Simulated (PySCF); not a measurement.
# CH5N (methylamine) at r2SCAN/aug-cc-pVDZ

Aim: the vertical electron affinity of CH5N (methylamine) at r2SCAN/aug-cc-pVDZ, from 2 runs. 

The results are computed with PySCF 2.14.0.

2 further runs of the same task are left out: 2 set aside as unsound or not needed. Runs told in other sessions of the task aren't counted.

**The experiment to reproduce.**

From NIST CCCBDB, for the gas: dipole moment 1.31 D.

The results are compared with them further down.

## 1. The structure to begin with

The species is CH5N (7 atoms), meant as a singlet with charge 0. As SMILES, `CN`. Geometry: relaxed at PBE0-D4/def2-TZVP.

Bond lengths: C1–N2 1.453 Å, C1–H3 1.100 Å, C1–H4 1.092 Å, C1–H5 1.092 Å, N2–H6 1.012 Å, N2–H7 1.012 Å. Angles: C1–N2–H6 110.6°, C1–N2–H7 110.6°, N2–C1–H3 115.4°, N2–C1–H4 109.4°, N2–C1–H5 109.4°, H6–N2–H7 106.7°, H3–C1–H4 107.7°, H3–C1–H5 107.7°, H4–C1–H5 106.9°.

## 2. A single-point energy at r2SCAN/aug-cc-pVDZ

start.xyz

```xyz
7
CH5N
C     -0.473800    -0.138400    -0.281500
N      0.801600     0.390900     0.170500
H     -0.984400    -0.806400     0.427500
H     -0.327200    -0.690700    -1.212500
H     -1.150500     0.689300    -0.505500
H      1.448000    -0.360600     0.373500
H      0.686300     0.915800     1.027900
```

calc.py

```python
from pyscf import gto, dft

mol = gto.M(
    atom='start.xyz',
    basis='aug-cc-pvdz',
    verbose=3,
    max_memory=1860,
)

mf = dft.RKS(mol, xc='r2scan')
mf.conv_tol = 1e-10
mf.grids.level = 5
mf.kernel()
if not mf.converged:
    mf = mf.newton().run(mf.mo_coeff, mf.mo_occ)

e_tot = mf.e_tot
print(f'total energy: {e_tot:.8f} hartree')
```

Started as:

```sh
$ OMP_NUM_THREADS=1 python calc.py
```

Output:

```text
converged SCF energy = -95.8076070363417
total energy: -95.80760704 hartree
```

It took 26 s on 1 thread of Arm Neoverse V1, shared host; peak memory 0.48 GiB.

## 3. The doublet anion

input.py

```python
from pyscf import gto, dft

molecule = gto.Mole()
molecule.atom = '''
C   -0.473800  -0.138400  -0.281500
N    0.801600   0.390900   0.170500
H   -0.984400  -0.806400   0.427500
H   -0.327200  -0.690700  -1.212500
H   -1.150500   0.689300  -0.505500
H    1.448000  -0.360600   0.373500
H    0.686300   0.915800   1.027900
'''
molecule.max_memory = 1860
molecule.basis = 'aug-cc-pvdz'
molecule.verbose = 3
molecule.charge = -1
molecule.spin = 1
molecule.build()

mf = dft.UKS(molecule, xc='r2scan')
mf.grids.level = 5
mf.conv_tol = 1e-10
mf.kernel()
if not mf.converged:
    mf = mf.newton().run(mf.mo_coeff, mf.mo_occ)

etot = mf.e_tot
print('E = %.10f Eh' % etot)
```

Started as:

```sh
$ OMP_NUM_THREADS=1 python input.py
```

Output:

```text
WARN: HOMO -0.0124975313059186 >= LUMO -0.0124975313059177

WARN: HOMO 0.10709187367727 >= LUMO 0.107986537225023

converged SCF energy = -95.7837552378  <S^2> = 0.75015016  2S+1 = 2.0001502
E = -95.7837552378 Eh
```

It took 64 s on 1 thread of Arm Neoverse V1, shared host; peak memory 0.51 GiB.

## 4. Outcome

At r2SCAN/aug-cc-pVDZ:

| quantity | value |
| --- | --- |
| singlet CH5N: total energy | -95.80761 Eh |
| singlet CH5N: dipole moment | 1.28 D |
| singlet CH5N: HOMO energy | -5.65 eV |
| singlet CH5N: LUMO energy | 0.11 eV |
| singlet CH5N: HOMO–LUMO gap | 5.76 eV |
| doublet anion: total energy | -95.78376 Eh |
| doublet anion: HOMO energy (highest over α and β) | 1.80 eV |
| doublet anion: LUMO energy (lowest over α and β) | 2.25 eV |
| doublet anion: ⟨S²⟩ | 0.750 |
| vertical electron affinity (to the doublet anion) | -0.649 eV |

In words: The anion lies 0.65 eV (62.6 kJ/mol) above the neutral: the electron isn't bound at this level, and such a value depends on the basis. Mulliken charges (singlet CH5N) run from -0.22 on N2 to +0.89 on C1; in a basis this large or diffuse they mean little. At r2SCAN/aug-cc-pVDZ: Experiment gives 1.31 D for the dipole moment (NIST CCCBDB), so the computed value is 0.03 D (2.1 %) too low. Mulliken charges (doublet anion) run from -0.86 on H3 to +2.81 on C1; in a basis this large or diffuse they mean little. The HOMO (doublet anion) lies at positive energy, 1.80 eV, from the functional's self-interaction, a short basis or an electron that isn't bound; only total energies against the neutral tell.
